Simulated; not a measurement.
Data sheet: Bi (DFT)

Bi:
```yaml
crystal:
  lattice:
    - [2.29145, 1.32297, 4.05519]
    - [-2.29145, 1.32297, 4.05519]
    - [0.00000, -2.64594, 4.05519]
  atoms:
    - { symbol: Bi, position: [0.23366, 0.23366, 0.23366] }
    - { symbol: Bi, position: [0.76634, 0.76634, 0.76634] }
```

Space group R-3m (No. 166), A7 (α-As type); conventional cell a = 4.583 Å, b = 4.583 Å, c = 12.166 Å, α = 90.00°, β = 90.00°, γ = 120.00°.

Method: PBE in a plane-wave PAW code. The cell and atoms are relaxed at this level. Other levels are named where they apply.

### Cell and energy

| Property | Result |
|---|---|
| Volume per atom | 36.88 Å³ |
| Density | 9.41 g/cm³ |

### Electronic structure

| Property | Result |
|---|---|
| Electronic character | no gap, with almost no states at the Fermi level (zero-gap or semimetallic) |
| Density of states at the Fermi level | 0.02 states/eV per atom (mean over ±0.08 eV) |

Measured values beside these (the calculation is for a static lattice, so differences also hold thermal and zero-point effects unless the basis says static lattice):

| quantity | measured | PBE | basis and source |
|---|---|---|---|
| V (Å³/atom) | 35.13 | 36.88 | static lattice; 0 K; as given in K. Lejaeghere, V. Van Speybroeck, G. Van Oost et al., Critical reviews in solid state and materials sciences (2013), arXiv:1204.2733 |

The PBE relaxation kept the symmetry of its start. Axis ratios of metals converge slowly with the k-mesh, so a and c are less sure than the volume. Spin–orbit coupling is left out wherever it is not named.

Potentials: the earlier of the program's two PAW sets.
